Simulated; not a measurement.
# AlO+ (triplet): wave-function methods side by side at distance Al1–O2 = 1.733 Å, cc-pVDZ, part 2 of 2

Gaussian basis; cc-pVDZ, core rule «outside noble gas», up to 6 orbitals frozen. The steps go on from the part before.

**9. CCSDTQ on ROHF**

File in.yaml:

```yaml
crystal:
  periodic: [false, false, false]
  atoms:
    - {symbol: Al, position_ang: [0.000000, 0.000000, 0.000000]}
    - {symbol: O, position_ang: [0.000000, 0.000000, 1.732900]}
basis:
  gaussian: {orbitals: cc-pVDZ}
total_charge: 1
magnetization: {spin_polarized: false, initial_magnetization: 2}
correlation: {method: ccsdtq, electrons: outside_noble_gas}
```

Launch:

```console
> dft run in.yaml --threads 2 --pin off --events-out ev --progress --plain --max-ram 24576MiB --backend cuda --devices 0, --max-vram 18GiB
```

What it wrote (excerpt; [...] marks lines left out):

```text
Functional definition: HF
  name "HF"
  cite "Fock, Z. Phys. 61, 126 (1930) doi:10.1007/BF01340294"
  parent pbe
[...]
541 factors; integrals over basis functions are off by at most 1.9e-7 eV
[...]
mean field -8610.95924267 eV, -316.4469154502 hartree, gradient 1.4e-6 eV, S^2 2.000000; 7 other end points of the search recorded, 0 dependent functions left out
[...]
determinant -8610.95924267 eV, -316.4469154502 hartree, with singles and doubles -8615.96623223 eV, -316.6309189229 hartree
determinant -8609.30060958 eV, -316.3859618084 hartree, with singles and doubles -8614.23795325 eV, -316.5674058416 hartree
determinant -8609.03822114 eV, -316.3763192112 hartree, with singles and doubles -8613.63995671 eV, -316.5454298742 hartree
6 core orbitals not correlated: weight in the atoms' cores, before any rotation towards them, 1.000 or more for the frozen orbitals, at most 0.000 for the correlated occupied ones
reference -8610.95924267 eV, -316.4469154502 hartree; 5, 3 occupied and 21, 23 virtual orbitals, 541 factors
second order -4.51946917 eV of doubles, -0.08489272 eV of singles
cycle   1  -4.76477029 eV  change   -1.6e-1 eV  update   8.8e-2
[...]
cycle  26  -5.18470640 eV  change    2.7e-7 eV  update   6.2e-7
Total energy: -8616.14394906 eV, -316.6374498959 hartree
```

Run time: 14 s. Hardware: 1 × H100 (card shared with other runs) with 2 threads of AMD EPYC 7R13, shared host; peak host memory 0.83 GiB.

From the report: correlation -5.1847 eV; T1 0.041; largest double amplitude 0.06.

**10. CCSDTQ on UHF**

Changes to in.yaml since step 9:

```diff
@@ -8,3 +8,3 @@
 total_charge: 1
-magnetization: {spin_polarized: false, initial_magnetization: 2}
+magnetization: {spin_polarized: true, initial_magnetization: 2}
 correlation: {method: ccsdtq, electrons: outside_noble_gas}
```

Same command.

What it wrote (excerpt; [...] marks lines left out):

```text
Functional definition: HF
  name "HF"
  cite "Fock, Z. Phys. 61, 126 (1930) doi:10.1007/BF01340294"
  parent pbe
[...]
541 factors; integrals over basis functions are off by at most 1.9e-7 eV
[...]
mean field -8611.11579106 eV, -316.4526684974 hartree, gradient 2.4e-6 eV, S^2 2.019396; 10 other end points of the search recorded, 0 dependent functions left out
determinant -8611.11579106 eV, -316.4526684974 hartree, with singles and doubles -8615.97656013 eV, -316.6312984660 hartree
determinant -8609.39619906 eV, -316.3894746572 hartree, with singles and doubles -8614.24038571 eV, -316.5674952329 hartree
determinant -8609.19075961 eV, -316.3819248965 hartree, with singles and doubles -8613.64280805 eV, -316.5455346590 hartree
6 core orbitals not correlated: weight in the atoms' cores, before any rotation towards them, 1.000 or more for the frozen orbitals, at most 0.000 for the correlated occupied ones
reference -8611.11579106 eV, -316.4526684974 hartree; 5, 3 occupied and 21, 23 virtual orbitals, 541 factors
second order -4.45306651 eV of doubles, -0.00000000 eV of singles
cycle   1  -4.63766682 eV  change   -1.8e-1 eV  update   8.2e-2
[...]
cycle  24  -5.02948011 eV  change    2.3e-7 eV  update   9.1e-7
Total energy: -8616.14527116 eV, -316.6374984822 hartree
```

Wall time 16 s (1 × H100 (card shared with other runs) with 2 threads of AMD EPYC 7R13, shared host); peak host memory 0.83 GiB.

From the report: ⟨S²⟩ of the determinant 2.019 (pure triplet: 2.00); correlation -5.0295 eV; T1 0.029; largest double amplitude 0.06.

**11. CASSCF and MRCISD+Q, 4 electrons in 4 orbitals**

File in.yaml:

```yaml
crystal:
  periodic: [false, false, false]
  atoms:
    - {symbol: Al, position_ang: [0.000000, 0.000000, 0.000000]}
    - {symbol: O, position_ang: [0.000000, 0.000000, 1.732900]}
basis:
  gaussian: {orbitals: cc-pVDZ}
total_charge: 1
magnetization: {spin_polarized: false, initial_magnetization: 2}
correlation: {method: fic_mrcisd_q, electrons: outside_noble_gas, active_space: {window: {electrons: 4, orbitals: 4}}}
```

Launch:

```console
> dft run in.yaml --threads 1 --pin off --events-out ev --progress --plain --max-ram 4096MiB --backend cpu
```

What it wrote (excerpt; [...] marks lines left out):

```text
Functional definition: HF
  name "HF"
  cite "Fock, Z. Phys. 61, 126 (1930) doi:10.1007/BF01340294"
  parent pbe
[...]
309 factors; integrals over basis functions are off by at most 6.5e-4 eV
[...]
mean field -8610.95915357 eV, -316.4469121761 hartree, gradient 1.4e-6 eV, S^2 2.000000; 7 other end points of the search recorded, 0 dependent functions left out
reference -8610.95915357 eV, -316.4469121761 hartree; 11, 9 occupied and 21, 23 virtual orbitals, 309 factors
state -8611.51477727 eV, -316.4673309702 hartree
contracted CI cycle   1: correlation 0.00000000 eV, 0.0000000000 hartree, residual 2.19e1 eV
contracted CI cycle   2: correlation -4.10506033 eV, -0.1508581847 hartree, residual 3.69e0 eV
contracted CI cycle   3: correlation -4.28439402 eV, -0.1574485760 hartree, residual 1.18e0 eV
contracted CI cycle   4: correlation -4.30790195 eV, -0.1583124766 hartree, residual 4.57e-1 eV
contracted CI cycle   5: correlation -4.31149052 eV, -0.1584443541 hartree, residual 1.74e-1 eV
contracted CI cycle   6: correlation -4.31193596 eV, -0.1584607238 hartree, residual 5.55e-2 eV
contracted CI cycle   7: correlation -4.31198383 eV, -0.1584624829 hartree, residual 1.88e-2 eV
contracted CI cycle   8: correlation -4.31198936 eV, -0.1584626863 hartree, residual 6.17e-3 eV
contracted CI cycle   9: correlation -4.31198997 eV, -0.1584627085 hartree, residual 2.20e-3 eV
contracted CI cycle  10: correlation -4.31199004 eV, -0.1584627113 hartree, residual 8.13e-4 eV
state -8611.51477727 eV, -316.4673309702 hartree; corrected -8616.07721192 eV, -316.6349973513 hartree
Total energy: -8616.07721192 eV, -316.6349973513 hartree
```

Run time: 1.5 s. Hardware: 1 thread of AMD EPYC 7R13, shared host.

From the report: 18 determinants; active occupations 1.98, 1.00, 1.00, 0.02.

**12. CASSCF and NEVPT2, 4 electrons in 4 orbitals**

Changes to in.yaml since step 11:

```diff
@@ -9,2 +9,2 @@
 magnetization: {spin_polarized: false, initial_magnetization: 2}
-correlation: {method: fic_mrcisd_q, electrons: outside_noble_gas, active_space: {window: {electrons: 4, orbitals: 4}}}
+correlation: {method: sc_nevpt2, electrons: outside_noble_gas, active_space: {window: {electrons: 4, orbitals: 4}}}
```

Launched as before.

What it wrote (excerpt; [...] marks lines left out):

```text
Functional definition: HF
  name "HF"
  cite "Fock, Z. Phys. 61, 126 (1930) doi:10.1007/BF01340294"
  parent pbe
[...]
309 factors; integrals over basis functions are off by at most 6.5e-4 eV
[...]
mean field -8610.95915357 eV, -316.4469121761 hartree, gradient 1.4e-6 eV, S^2 2.000000; 7 other end points of the search recorded, 0 dependent functions left out
reference -8610.95915357 eV, -316.4469121761 hartree; 11, 9 occupied and 21, 23 virtual orbitals, 309 factors
state -8611.51477727 eV, -316.4673309702 hartree
state -8611.51477727 eV, -316.4673309702 hartree; corrected -8615.60651389 eV, -316.6176995176 hartree
Total energy: -8615.60651389 eV, -316.6176995176 hartree
```

Run time: 1.3 s. Hardware: 1 thread of AMD EPYC 7R13, shared host.

From the report: 18 determinants; active occupations 1.98, 1.00, 1.00, 0.02.

**13. Full CI**

Changes to in.yaml since step 12:

```diff
@@ -9,2 +9,2 @@
 magnetization: {spin_polarized: false, initial_magnetization: 2}
-correlation: {method: sc_nevpt2, electrons: outside_noble_gas, active_space: {window: {electrons: 4, orbitals: 4}}}
+correlation: {method: fci, electrons: outside_noble_gas}
```

Launch:

```console
> dft run in.yaml --threads 2 --pin off --events-out ev --progress --plain --max-ram 24576MiB --backend cuda --devices 0, --max-vram 18GiB
```

What it wrote (excerpt; [...] marks lines left out):

```text
Functional definition: HF
  name "HF"
  cite "Fock, Z. Phys. 61, 126 (1930) doi:10.1007/BF01340294"
  parent pbe
[...]
541 factors; integrals over basis functions are off by at most 1.9e-7 eV
[...]
mean field -8610.95924267 eV, -316.4469154502 hartree, gradient 1.4e-6 eV, S^2 2.000000; 7 other end points of the search recorded, 0 dependent functions left out
[...]
determinant -8610.95924267 eV, -316.4469154502 hartree, with singles and doubles -8615.96601989 eV, -316.6309111194 hartree
determinant -8609.03822114 eV, -316.3763192112 hartree, with singles and doubles -8613.63922375 eV, -316.5454029384 hartree
6 core orbitals not correlated: weight in the atoms' cores, before any rotation towards them, 1.000 or more for the frozen orbitals, at most 0.000 for the correlated occupied ones
reference -8610.95924267 eV, -316.4469154502 hartree; 5, 3 occupied and 21, 23 virtual orbitals, 541 factors
state -8616.14322552 eV, -316.6374233063 hartree
Total energy: -8616.14322552 eV, -316.6374233063 hartree
```

Run time: 12 s. Hardware: 1 × H100 (card shared with other runs) with 2 threads of AMD EPYC 7R13, shared host; peak host memory 0.8 GiB.

From the report: 55,874,896 determinants, symmetry B2.

**14. Natural occupations**

Natural occupations of the FCI state about the gap (report; correlated orbitals 1 to 10): 1.979, 1.951, 1.940, 0.999, 0.990, 0.040, 0.032, 0.020, 0.010, 0.007. The count of effectively unpaired electrons, Σ n²(2 − n)², is 2.04; a single determinant of this spin has 2.

**15. All levels against the top one**

The yardstick is full CI for this spin, exact in this basis with these frozen cores. Rows without a time are mean-field rows or come out of runs for another level: lower rungs of the coupled-cluster runs, CASSCF and MRCISD of the multireference runs, or the Hartree-Fock search.

Differences are taken before rounding.

```tsv
method	energy from the lowest ROHF (kcal/mol)	from FCI (kcal/mol)	time
ROHF	0.00	+119.55	
UHF	-3.61	+115.94	
RMP2	-106.18	+13.37	
UMP2	-106.30	+13.25	
CISD	-111.29	+8.26	0.88 s
RCCSD	-115.57	+3.97	
UCCSD	-115.76	+3.78	
RCCSD(T)	-118.78	+0.77	1.5 s
UCCSD(T)	-118.77	+0.77	1.7 s
BCCD(T)	-118.69	+0.86	1.7 s
RCCSDT	-119.27	+0.27	
UCCSDT	-119.31	+0.24	
RCCSDT(Q)	-119.53	+0.02	5.5 s
UCCSDT(Q)	-119.67	-0.12	5.5 s
RCCSDTQ	-119.56	-0.02	14 s (GPU)
UCCSDTQ	-119.59	-0.05	16 s (GPU)
CASSCF pair	-12.81	+106.73	
NEVPT2 pair	-107.17	+12.38	1.3 s
MRCISD pair	-112.25	+7.30	
MRCISD+Q pair	-118.03	+1.52	1.5 s
FCI	-119.55	0	12 s (GPU)
```

Some runs used a GPU and others CPU threads alone; cost is compared among the CPU runs only.

Among the levels timed on like hardware, those that no quicker one beats, quickest first: CISD (0.88 s, +8.26 kcal/mol); RCCSD(T) (1.5 s, +0.77 kcal/mol); RCCSDT(Q) (5.5 s, +0.02 kcal/mol).

**16. Summary of results**

This closing draws on all 2 parts.

| quantity | value |
| --- | --- |
| FCI from the ROHF energy | -5.1841 eV |
| RMP2 from FCI | +13.37 kcal/mol |
| UMP2 from FCI | +13.25 kcal/mol |
| RCCSD from FCI | +3.97 kcal/mol |
| RCCSD(T) from FCI | +0.77 kcal/mol |
| UCCSD(T) from FCI | +0.77 kcal/mol |
| RCCSDT(Q) from FCI | +0.02 kcal/mol |
| UCCSDT(Q) from FCI | -0.12 kcal/mol |
| NEVPT2 pair from FCI | +12.38 kcal/mol |
| MRCISD+Q pair from FCI | +1.52 kcal/mol |
| levels within 1 kcal/mol (43 meV) | RCCSD(T), UCCSD(T), BCCD(T), RCCSDT, UCCSDT, RCCSDT(Q), UCCSDT(Q), RCCSDTQ, UCCSDTQ |
| T1 diagnostic | 0.039 |
| effectively unpaired electrons | 2.04 |

In words: RCCSD(T) misses by +0.77 kcal/mol, 0.6 % of the correlation energy. UCCSDT(Q), UCCSDTQ fall below full CI: unrestricted runs freeze a spin-polarised core, another one than full CI's, and coupled cluster isn't variational. One determinant dominates. Of the multireference levels listed MRCISD+Q pair comes nearest in total energy (+1.52 kcal/mol), which doesn't show that its space is the better one. These misses are within one basis, not against nature; the frozen cores of restricted and unrestricted runs differ, which can shift their rows.

Levels on UHF freeze UHF's core orbitals, full CI those of ROHF, so the U rows can settle a little off it for that reason alone.

With open shells the CI space here admits some higher excitations, so it is larger than plain CISD.

For cost: RCCSDT(Q) gets within 0.02 kcal/mol in 5.5 s; the quickest level in the cost chart, CISD, takes 0.88 s and misses by 8.26 kcal/mol.
